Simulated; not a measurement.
# SiO (triplet): HSE06, B2PLYP over a scan of the distance Si1–O2, 6-31G

Aim: run SiO (triplet) with these functionals over a scan of the distance Si1–O2, and hold them against the top wave-function level at the same points.

The runs use an electronic-structure code, Gaussian basis; 6-31G, all electrons in the functionals, frozen cores in the correlation of double hybrids and RPA.

Plan: HSE06, B2PLYP, at 1.401 Å; 1.586 Å; 1.724 Å; 1.896 Å; 2.082 Å; 2.367 Å; 2.752 Å; 3.212 Å; 3.744 Å; 4.704 Å; 5.996 Å.

26 further runs of the same task are left out: 5 for a known fault of the program, 19 that didn't finish, 2 set aside as unsound or not needed. Runs told in other sessions of the task aren't counted.

## Step 1: The system

The geometry derives from a PBE0/def2-TZVP stationary point (not a proven minimum). One bond is set to the value named and the two fragments are kept rigid.

2 atoms, charge 0, spin multiplicity 3.

Atoms are counted from 1 here; the program's logs count them from 0.

Bond lengths: Si1–O2 1.724 Å.

No dispersion term is added. HSE06 is the plane-wave form.

The geometry shown and the zero of energy belong to the point 1.724 Å. The yardstick, FCI, and other wave-function levels (R restricted, U unrestricted, valence and pair active spaces) come from earlier runs.

## Step 2: HSE06, 1.401 Å

Contents of in.yaml:

```yaml
crystal:
  periodic: [false, false, false]
  atoms:
    - {symbol: Si, position_ang: [0.000000, 0.000000, 0.000000]}
    - {symbol: O, position_ang: [0.000000, 0.000000, 1.401000]}
basis:
  gaussian: {orbitals: 6-31G}
magnetization: {spin_polarized: true, initial_magnetization: 2}
hamiltonian: {xc: {name: HSE06}}
```

Started as:

```console
dft run in.yaml --threads 1 --pin off --events-out ev --progress --plain --max-ram 2393MiB
```

Standard output:

```text
Functional definition: HSE06
  name "HSE06"
  cite "Heyd, Scuseria & Ernzerhof, J. Chem. Phys. 118, 8207 (2003) doi:10.1063/1.1564060"
  cite "Krukau, Vydrov, Izmaylov & Scuseria, J. Chem. Phys. 125, 224106 (2006) doi:10.1063/1.2404663"
  cite "Heyd & Scuseria, J. Chem. Phys. 120, 7274 (2004) doi:10.1063/1.1668634"
  cite "Ernzerhof & Perdew, J. Chem. Phys. 109, 3313 (1998) doi:10.1063/1.476928"
  cite "Perdew, Burke & Ernzerhof, Phys. Rev. Lett. 77, 3865 (1996) doi:10.1103/PhysRevLett.77.3865"
  parent pbe
  parameter a = 0.25
  parameter omega = 0.11/bohr
  # The whole range is PBE's own exchange, as in plane waves. The composition of these papers is wPBEh.
  exchange = pbe_x - a*pbe_x_sr(omega) + a*exact_x_sr(omega)
  correlation = pbe_c
218 factors; integrals over basis functions are off by at most 1.2e-4 eV
36 factors; integrals over basis functions are off by at most 3.9e-7 eV
mean field evaluation 1: about -9902.8366 eV, gradient 4.4e1 eV
mean field evaluation 2: about -9829.2442 eV, gradient 1.2e2 eV
mean field evaluation 4: about -9910.8634 eV, gradient 4.5e0 eV
mean field evaluation 8: about -9911.0048 eV, gradient 1.1e-1 eV
mean field evaluation 16: about -9911.0049 eV, gradient 6.0e-5 eV
mean field -9911.00492289 eV, -364.2227129958 hartree, gradient 6.0e-5 eV, S^2 2.004770; 2 other end points of the search recorded, 0 dependent functions left out
reference -9911.00495148 eV, -364.2227140465 hartree; 12, 10 occupied and 10, 12 virtual orbitals, 218 factors
Total energy: -9911.00495148 eV, -364.2227140465 hartree
```

Run time: 0.87 s. Hardware: 1 thread of Arm Neoverse V2, shared host.

From the report: ⟨S²⟩ of the determinant 2.005 (pure triplet: 2.00).

## Step 3: HSE06, 1.586 Å

in.yaml, as its differences from that of step 2:

```diff
@@ -4,3 +4,3 @@
     - {symbol: Si, position_ang: [0.000000, 0.000000, 0.000000]}
-    - {symbol: O, position_ang: [0.000000, 0.000000, 1.401000]}
+    - {symbol: O, position_ang: [0.000000, 0.000000, 1.586000]}
 basis:
```

Same command.

Standard output, cut to the lines that bear on the results:

```text
Functional definition: HSE06
  name "HSE06"
  cite "Heyd, Scuseria & Ernzerhof, J. Chem. Phys. 118, 8207 (2003) doi:10.1063/1.1564060"
  cite "Krukau, Vydrov, Izmaylov & Scuseria, J. Chem. Phys. 125, 224106 (2006) doi:10.1063/1.2404663"
  cite "Heyd & Scuseria, J. Chem. Phys. 120, 7274 (2004) doi:10.1063/1.1668634"
  cite "Ernzerhof & Perdew, J. Chem. Phys. 109, 3313 (1998) doi:10.1063/1.476928"
  cite "Perdew, Burke & Ernzerhof, Phys. Rev. Lett. 77, 3865 (1996) doi:10.1103/PhysRevLett.77.3865"
  parent pbe
[...]
  # The whole range is PBE's own exchange, as in plane waves. The composition of these papers is wPBEh.
[...]
216 factors; integrals over basis functions are off by at most 1.3e-4 eV
36 factors; integrals over basis functions are off by at most 3.9e-7 eV
[...]
mean field -9912.75919243 eV, -364.2871812122 hartree, gradient 4.2e-6 eV, S^2 2.006577; 3 other end points of the search recorded, 0 dependent functions left out
reference -9912.75921934 eV, -364.2871822013 hartree; 12, 10 occupied and 10, 12 virtual orbitals, 216 factors
Total energy: -9912.75921934 eV, -364.2871822013 hartree
```

It took 1.2 s on 1 thread of Arm Neoverse V2, shared host.

From the report: ⟨S²⟩ of the determinant 2.007 (pure triplet: 2.00).

## Step 4: HSE06, 1.724 Å

in.yaml, as its differences from that of step 3:

```diff
@@ -4,3 +4,3 @@
     - {symbol: Si, position_ang: [0.000000, 0.000000, 0.000000]}
-    - {symbol: O, position_ang: [0.000000, 0.000000, 1.586000]}
+    - {symbol: O, position_ang: [0.000000, 0.000000, 1.723500]}
 basis:
```

The command is unchanged.

Standard output, cut to the lines that bear on the results:

```text
Functional definition: HSE06
  name "HSE06"
  cite "Heyd, Scuseria & Ernzerhof, J. Chem. Phys. 118, 8207 (2003) doi:10.1063/1.1564060"
  cite "Krukau, Vydrov, Izmaylov & Scuseria, J. Chem. Phys. 125, 224106 (2006) doi:10.1063/1.2404663"
  cite "Heyd & Scuseria, J. Chem. Phys. 120, 7274 (2004) doi:10.1063/1.1668634"
  cite "Ernzerhof & Perdew, J. Chem. Phys. 109, 3313 (1998) doi:10.1063/1.476928"
  cite "Perdew, Burke & Ernzerhof, Phys. Rev. Lett. 77, 3865 (1996) doi:10.1103/PhysRevLett.77.3865"
  parent pbe
[...]
  # The whole range is PBE's own exchange, as in plane waves. The composition of these papers is wPBEh.
[...]
215 factors; integrals over basis functions are off by at most 1.4e-4 eV
36 factors; integrals over basis functions are off by at most 4.0e-7 eV
[...]
mean field -9913.33176519 eV, -364.3082228732 hartree, gradient 2.1e-5 eV, S^2 2.004033; 8 other end points of the search recorded, 0 dependent functions left out
reference -9913.33179104 eV, -364.3082238230 hartree; 12, 10 occupied and 10, 12 virtual orbitals, 215 factors
Total energy: -9913.33179104 eV, -364.3082238230 hartree
```

Run time: 2.8 s. Hardware: 1 thread of Arm Neoverse V2, shared host.

From the report: ⟨S²⟩ of the determinant 2.004 (pure triplet: 2.00).

## Step 5: HSE06, 1.896 Å

in.yaml, as its differences from that of step 4:

```diff
@@ -4,3 +4,3 @@
     - {symbol: Si, position_ang: [0.000000, 0.000000, 0.000000]}
-    - {symbol: O, position_ang: [0.000000, 0.000000, 1.723500]}
+    - {symbol: O, position_ang: [0.000000, 0.000000, 1.896000]}
 basis:
```

Launched as before.

Standard output, cut to the lines that bear on the results:

```text
Functional definition: HSE06
  name "HSE06"
  cite "Heyd, Scuseria & Ernzerhof, J. Chem. Phys. 118, 8207 (2003) doi:10.1063/1.1564060"
  cite "Krukau, Vydrov, Izmaylov & Scuseria, J. Chem. Phys. 125, 224106 (2006) doi:10.1063/1.2404663"
  cite "Heyd & Scuseria, J. Chem. Phys. 120, 7274 (2004) doi:10.1063/1.1668634"
  cite "Ernzerhof & Perdew, J. Chem. Phys. 109, 3313 (1998) doi:10.1063/1.476928"
  cite "Perdew, Burke & Ernzerhof, Phys. Rev. Lett. 77, 3865 (1996) doi:10.1103/PhysRevLett.77.3865"
  parent pbe
[...]
  # The whole range is PBE's own exchange, as in plane waves. The composition of these papers is wPBEh.
[...]
215 factors; integrals over basis functions are off by at most 1.8e-4 eV
36 factors; integrals over basis functions are off by at most 4.0e-7 eV
[...]
mean field -9913.45527181 eV, -364.3127616576 hartree, gradient 2.5e-5 eV, S^2 2.005319; 8 other end points of the search recorded, 0 dependent functions left out
reference -9913.45529679 eV, -364.3127625758 hartree; 12, 10 occupied and 10, 12 virtual orbitals, 215 factors
Total energy: -9913.45529679 eV, -364.3127625758 hartree
```

Wall time 2.2 s (1 thread of Arm Neoverse V2, shared host).

From the report: ⟨S²⟩ of the determinant 2.005 (pure triplet: 2.00).

From 1.724 Å: -2.8 kcal/mol.

## Step 6: HSE06, 2.082 Å

in.yaml, as its differences from that of step 5:

```diff
@@ -4,3 +4,3 @@
     - {symbol: Si, position_ang: [0.000000, 0.000000, 0.000000]}
-    - {symbol: O, position_ang: [0.000000, 0.000000, 1.896000]}
+    - {symbol: O, position_ang: [0.000000, 0.000000, 2.082000]}
 basis:
```

Same command.

Standard output, cut to the lines that bear on the results:

```text
Functional definition: HSE06
  name "HSE06"
  cite "Heyd, Scuseria & Ernzerhof, J. Chem. Phys. 118, 8207 (2003) doi:10.1063/1.1564060"
  cite "Krukau, Vydrov, Izmaylov & Scuseria, J. Chem. Phys. 125, 224106 (2006) doi:10.1063/1.2404663"
  cite "Heyd & Scuseria, J. Chem. Phys. 120, 7274 (2004) doi:10.1063/1.1668634"
  cite "Ernzerhof & Perdew, J. Chem. Phys. 109, 3313 (1998) doi:10.1063/1.476928"
  cite "Perdew, Burke & Ernzerhof, Phys. Rev. Lett. 77, 3865 (1996) doi:10.1103/PhysRevLett.77.3865"
  parent pbe
[...]
  # The whole range is PBE's own exchange, as in plane waves. The composition of these papers is wPBEh.
[...]
215 factors; integrals over basis functions are off by at most 2.1e-4 eV
36 factors; integrals over basis functions are off by at most 4.0e-7 eV
[...]
mean field -9913.09463743 eV, -364.2995085886 hartree, gradient 6.1e-6 eV, S^2 2.008502; 7 other end points of the search recorded, 0 dependent functions left out
reference -9913.09466183 eV, -364.2995094854 hartree; 12, 10 occupied and 10, 12 virtual orbitals, 215 factors
Total energy: -9913.09466183 eV, -364.2995094854 hartree
```

It took 2.1 s on 1 thread of Arm Neoverse V2, shared host.

From the report: ⟨S²⟩ of the determinant 2.009 (pure triplet: 2.00).

From 1.724 Å: +5.5 kcal/mol.

## Step 7: HSE06, 2.367 Å

in.yaml, as its differences from that of step 6:

```diff
@@ -4,3 +4,3 @@
     - {symbol: Si, position_ang: [0.000000, 0.000000, 0.000000]}
-    - {symbol: O, position_ang: [0.000000, 0.000000, 2.082000]}
+    - {symbol: O, position_ang: [0.000000, 0.000000, 2.367000]}
 basis:
```

The command is unchanged.

Standard output, cut to the lines that bear on the results:

```text
Functional definition: HSE06
  name "HSE06"
  cite "Heyd, Scuseria & Ernzerhof, J. Chem. Phys. 118, 8207 (2003) doi:10.1063/1.1564060"
  cite "Krukau, Vydrov, Izmaylov & Scuseria, J. Chem. Phys. 125, 224106 (2006) doi:10.1063/1.2404663"
  cite "Heyd & Scuseria, J. Chem. Phys. 120, 7274 (2004) doi:10.1063/1.1668634"
  cite "Ernzerhof & Perdew, J. Chem. Phys. 109, 3313 (1998) doi:10.1063/1.476928"
  cite "Perdew, Burke & Ernzerhof, Phys. Rev. Lett. 77, 3865 (1996) doi:10.1103/PhysRevLett.77.3865"
  parent pbe
[...]
  # The whole range is PBE's own exchange, as in plane waves. The composition of these papers is wPBEh.
[...]
215 factors; integrals over basis functions are off by at most 2.2e-4 eV
36 factors; integrals over basis functions are off by at most 4.0e-7 eV
[...]
mean field -9912.22146043 eV, -364.2674199258 hartree, gradient 6.9e-6 eV, S^2 2.028287; 7 other end points of the search recorded, 0 dependent functions left out
reference -9912.22148389 eV, -364.2674207879 hartree; 12, 10 occupied and 10, 12 virtual orbitals, 215 factors
Total energy: -9912.22148389 eV, -364.2674207879 hartree
```

Run time: 1.5 s. Hardware: 1 thread of Arm Neoverse V2, shared host.

From the report: ⟨S²⟩ of the determinant 2.028 (pure triplet: 2.00).

From 1.724 Å: +25.6 kcal/mol.

## Step 8: HSE06, 2.752 Å

in.yaml, as its differences from that of step 7:

```diff
@@ -4,3 +4,3 @@
     - {symbol: Si, position_ang: [0.000000, 0.000000, 0.000000]}
-    - {symbol: O, position_ang: [0.000000, 0.000000, 2.367000]}
+    - {symbol: O, position_ang: [0.000000, 0.000000, 2.752000]}
 basis:
```

Same command.

Standard output, cut to the lines that bear on the results:

```text
Functional definition: HSE06
  name "HSE06"
  cite "Heyd, Scuseria & Ernzerhof, J. Chem. Phys. 118, 8207 (2003) doi:10.1063/1.1564060"
  cite "Krukau, Vydrov, Izmaylov & Scuseria, J. Chem. Phys. 125, 224106 (2006) doi:10.1063/1.2404663"
  cite "Heyd & Scuseria, J. Chem. Phys. 120, 7274 (2004) doi:10.1063/1.1668634"
  cite "Ernzerhof & Perdew, J. Chem. Phys. 109, 3313 (1998) doi:10.1063/1.476928"
  cite "Perdew, Burke & Ernzerhof, Phys. Rev. Lett. 77, 3865 (1996) doi:10.1103/PhysRevLett.77.3865"
  parent pbe
[...]
  # The whole range is PBE's own exchange, as in plane waves. The composition of these papers is wPBEh.
[...]
215 factors; integrals over basis functions are off by at most 2.9e-4 eV
36 factors; integrals over basis functions are off by at most 4.0e-7 eV
[...]
mean field -9911.14249003 eV, -364.2277684949 hartree, gradient 3.6e-6 eV, S^2 2.299332; 9 other end points of the search recorded, 0 dependent functions left out
reference -9911.14251357 eV, -364.2277693601 hartree; 12, 10 occupied and 10, 12 virtual orbitals, 215 factors
Total energy: -9911.14251357 eV, -364.2277693601 hartree
```

Run time: 3.1 s. Hardware: 1 thread of Arm Neoverse V2, shared host.

From the report: ⟨S²⟩ of the determinant 2.299 (pure triplet: 2.00).

From 1.724 Å: +50.5 kcal/mol.

## Step 9: HSE06, 3.212 Å

in.yaml, as its differences from that of step 8:

```diff
@@ -4,3 +4,3 @@
     - {symbol: Si, position_ang: [0.000000, 0.000000, 0.000000]}
-    - {symbol: O, position_ang: [0.000000, 0.000000, 2.752000]}
+    - {symbol: O, position_ang: [0.000000, 0.000000, 3.212000]}
 basis:
```

The command is unchanged.

Standard output, cut to the lines that bear on the results:

```text
Functional definition: HSE06
  name "HSE06"
  cite "Heyd, Scuseria & Ernzerhof, J. Chem. Phys. 118, 8207 (2003) doi:10.1063/1.1564060"
  cite "Krukau, Vydrov, Izmaylov & Scuseria, J. Chem. Phys. 125, 224106 (2006) doi:10.1063/1.2404663"
  cite "Heyd & Scuseria, J. Chem. Phys. 120, 7274 (2004) doi:10.1063/1.1668634"
  cite "Ernzerhof & Perdew, J. Chem. Phys. 109, 3313 (1998) doi:10.1063/1.476928"
  cite "Perdew, Burke & Ernzerhof, Phys. Rev. Lett. 77, 3865 (1996) doi:10.1103/PhysRevLett.77.3865"
  parent pbe
[...]
  # The whole range is PBE's own exchange, as in plane waves. The composition of these papers is wPBEh.
[...]
215 factors; integrals over basis functions are off by at most 2.4e-4 eV
38 factors; integrals over basis functions are off by at most 3.4e-7 eV
[...]
mean field -9910.51567889 eV, -364.2047336104 hartree, gradient 3.8e-6 eV, S^2 2.688120; 20 other end points of the search recorded, 0 dependent functions left out
reference -9910.51570201 eV, -364.2047344601 hartree; 12, 10 occupied and 10, 12 virtual orbitals, 215 factors
Total energy: -9910.51570201 eV, -364.2047344601 hartree
```

Run time: 8.5 s. Hardware: 1 thread of Arm Neoverse V2, shared host.

From the report: ⟨S²⟩ of the determinant 2.688 (pure triplet: 2.00). The determinant of HSE06 (⟨S²⟩ 2.69) is far from a pure spin state, so its energy mixes those of several spin states; that is harmless only where they are near-degenerate.

From 1.724 Å: +64.9 kcal/mol.

## Step 10: HSE06, 3.744 Å

in.yaml, as its differences from that of step 9:

```diff
@@ -4,3 +4,3 @@
     - {symbol: Si, position_ang: [0.000000, 0.000000, 0.000000]}
-    - {symbol: O, position_ang: [0.000000, 0.000000, 3.212000]}
+    - {symbol: O, position_ang: [0.000000, 0.000000, 3.744000]}
 basis:
```

Launched as before.

Standard output, cut to the lines that bear on the results:

```text
Functional definition: HSE06
  name "HSE06"
  cite "Heyd, Scuseria & Ernzerhof, J. Chem. Phys. 118, 8207 (2003) doi:10.1063/1.1564060"
  cite "Krukau, Vydrov, Izmaylov & Scuseria, J. Chem. Phys. 125, 224106 (2006) doi:10.1063/1.2404663"
  cite "Heyd & Scuseria, J. Chem. Phys. 120, 7274 (2004) doi:10.1063/1.1668634"
  cite "Ernzerhof & Perdew, J. Chem. Phys. 109, 3313 (1998) doi:10.1063/1.476928"
  cite "Perdew, Burke & Ernzerhof, Phys. Rev. Lett. 77, 3865 (1996) doi:10.1103/PhysRevLett.77.3865"
  parent pbe
[...]
  # The whole range is PBE's own exchange, as in plane waves. The composition of these papers is wPBEh.
[...]
215 factors; integrals over basis functions are off by at most 4.0e-4 eV
39 factors; integrals over basis functions are off by at most 3.5e-7 eV
[...]
mean field -9910.22005739 eV, -364.1938697207 hartree, gradient 1.3e-6 eV, S^2 2.859766; 22 other end points of the search recorded, 0 dependent functions left out
reference -9910.22008332 eV, -364.1938706736 hartree; 12, 10 occupied and 10, 12 virtual orbitals, 215 factors
Total energy: -9910.22008332 eV, -364.1938706736 hartree
```

Run time: 11 s. Hardware: 1 thread of Arm Neoverse V2, shared host.

From the report: ⟨S²⟩ of the determinant 2.860 (pure triplet: 2.00). The determinant of HSE06 (⟨S²⟩ 2.86) is far from a pure spin state, so its energy mixes those of several spin states; that is harmless only where they are near-degenerate.

From 1.724 Å: +71.8 kcal/mol.

## Step 11: HSE06, 4.704 Å

in.yaml, as its differences from that of step 10:

```diff
@@ -4,3 +4,3 @@
     - {symbol: Si, position_ang: [0.000000, 0.000000, 0.000000]}
-    - {symbol: O, position_ang: [0.000000, 0.000000, 3.744000]}
+    - {symbol: O, position_ang: [0.000000, 0.000000, 4.704000]}
 basis:
```

Launched as before.

Standard output, cut to the lines that bear on the results:

```text
Functional definition: HSE06
  name "HSE06"
  cite "Heyd, Scuseria & Ernzerhof, J. Chem. Phys. 118, 8207 (2003) doi:10.1063/1.1564060"
  cite "Krukau, Vydrov, Izmaylov & Scuseria, J. Chem. Phys. 125, 224106 (2006) doi:10.1063/1.2404663"
  cite "Heyd & Scuseria, J. Chem. Phys. 120, 7274 (2004) doi:10.1063/1.1668634"
  cite "Ernzerhof & Perdew, J. Chem. Phys. 109, 3313 (1998) doi:10.1063/1.476928"
  cite "Perdew, Burke & Ernzerhof, Phys. Rev. Lett. 77, 3865 (1996) doi:10.1103/PhysRevLett.77.3865"
  parent pbe
[...]
  # The whole range is PBE's own exchange, as in plane waves. The composition of these papers is wPBEh.
[...]
215 factors; integrals over basis functions are off by at most 2.8e-4 eV
39 factors; integrals over basis functions are off by at most 3.6e-7 eV
[...]
mean field -9910.05199176 eV, -364.1876934225 hartree, gradient 3.4e-6 eV, S^2 2.971123; 22 other end points of the search recorded, 0 dependent functions left out
reference -9910.05201862 eV, -364.1876944099 hartree; 12, 10 occupied and 10, 12 virtual orbitals, 215 factors
Total energy: -9910.05201862 eV, -364.1876944099 hartree
```

Wall time 13 s (1 thread of Arm Neoverse V2, shared host).

From the report: ⟨S²⟩ of the determinant 2.971 (pure triplet: 2.00). The determinant of HSE06 (⟨S²⟩ 2.97) is far from a pure spin state, so its energy mixes those of several spin states; that is harmless only where they are near-degenerate.

From 1.724 Å: +75.6 kcal/mol.

## Step 12: HSE06, 5.996 Å

in.yaml, as its differences from that of step 11:

```diff
@@ -4,3 +4,3 @@
     - {symbol: Si, position_ang: [0.000000, 0.000000, 0.000000]}
-    - {symbol: O, position_ang: [0.000000, 0.000000, 4.704000]}
+    - {symbol: O, position_ang: [0.000000, 0.000000, 5.996000]}
 basis:
```

Same command.

Standard output, cut to the lines that bear on the results:

```text
Functional definition: HSE06
  name "HSE06"
  cite "Heyd, Scuseria & Ernzerhof, J. Chem. Phys. 118, 8207 (2003) doi:10.1063/1.1564060"
  cite "Krukau, Vydrov, Izmaylov & Scuseria, J. Chem. Phys. 125, 224106 (2006) doi:10.1063/1.2404663"
  cite "Heyd & Scuseria, J. Chem. Phys. 120, 7274 (2004) doi:10.1063/1.1668634"
  cite "Ernzerhof & Perdew, J. Chem. Phys. 109, 3313 (1998) doi:10.1063/1.476928"
  cite "Perdew, Burke & Ernzerhof, Phys. Rev. Lett. 77, 3865 (1996) doi:10.1103/PhysRevLett.77.3865"
  parent pbe
[...]
  # The whole range is PBE's own exchange, as in plane waves. The composition of these papers is wPBEh.
[...]
215 factors; integrals over basis functions are off by at most 1.5e-4 eV
39 factors; integrals over basis functions are off by at most 3.8e-7 eV
[...]
mean field -9910.02389416 eV, -364.1866608549 hartree, gradient 4.9e-6 eV, S^2 3.001337; 24 other end points of the search recorded, 0 dependent functions left out
reference -9910.02392361 eV, -364.1866619374 hartree; 12, 10 occupied and 10, 12 virtual orbitals, 215 factors
Total energy: -9910.02392361 eV, -364.1866619374 hartree
```

Run time: 20 s. Hardware: 1 thread of Arm Neoverse V2, shared host.

From the report: ⟨S²⟩ of the determinant 3.001 (pure triplet: 2.00). The determinant of HSE06 (⟨S²⟩ 3.00) is far from a pure spin state, so its energy mixes those of several spin states; that is harmless only where they are near-degenerate.

From 1.724 Å: +76.3 kcal/mol.

## Step 13: B2PLYP, 1.401 Å

Contents of in.yaml:

```yaml
crystal:
  periodic: [false, false, false]
  atoms:
    - {symbol: Si, position_ang: [0.000000, 0.000000, 0.000000]}
    - {symbol: O, position_ang: [0.000000, 0.000000, 1.401000]}
basis:
  gaussian: {orbitals: 6-31G}
magnetization: {spin_polarized: true, initial_magnetization: 2}
hamiltonian: {xc: {name: B2PLYP}}
correlation: {electrons: outside_noble_gas}
```

The command is unchanged.

Standard output, cut to the lines that bear on the results:

```text
Functional definition: B2PLYP
  name "B2PLYP"
  cite "Grimme, J. Chem. Phys. 124, 034108 (2006) doi:10.1063/1.2148954"
  cite "Becke, Phys. Rev. A 38, 3098 (1988) doi:10.1103/PhysRevA.38.3098"
  cite "Lee, Yang & Parr, Phys. Rev. B 37, 785 (1988) doi:10.1103/PhysRevB.37.785"
[...]
218 factors; integrals over basis functions are off by at most 1.2e-4 eV
[...]
mean field -9909.39153594 eV, -364.1634221189 hartree, gradient 3.7e-6 eV, S^2 2.008380; 7 other end points of the search recorded, 0 dependent functions left out
6 core orbitals not correlated: weight in the atoms' cores, before any rotation towards them, 1.000 or more for the frozen orbitals, at most 0.000 for the correlated occupied ones
reference -9909.39164317 eV, -364.1634260596 hartree; 6, 4 occupied and 10, 12 virtual orbitals, 218 factors
second order -6.06025089 eV of doubles, -0.00000000 eV of singles
Total energy: -9911.02791091 eV, -364.2235577900 hartree
```

Wall time 1.6 s (1 thread of Arm Neoverse V2, shared host).

From the report: ⟨S²⟩ of the determinant 2.008 (pure triplet: 2.00).

(Continued in part 2 of 2.)
